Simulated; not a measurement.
# Cubic ReO3

The numbers are results of BLYP (plane waves, PAW), not measurements.

Settings: plane-wave cutoff 520 eV, 14×14×14 k mesh, Fermi–Dirac smearing 0.05 eV, no spin polarisation, scalar-relativistic PAW data made under PBE.

Cell: relaxed at this level.

```
Item                                               Result
------------------------------------------  -------------
equilibrium volume per atom                 13.77 Å³/atom
bulk modulus                                      225 GPa
equilibrium lattice constant a                    3.805 Å
band gap                                    zero (no gap)
pressure derivative B′ of the bulk modulus            4.7
```

Measured, for comparison: equilibrium volume per atom 13.18 Å³/atom, lattice constant a 3.750 Å (12 K, zero-point motion not removed; as tabulated in Božin et al. (2012), arXiv:1206.7116). Computed (rounded) less measured: equilibrium volume per atom +4.5 %, lattice constant a +1.5 %.

Spin–orbit coupling is not included.

It cost roughly 40 core-seconds of CPU time.
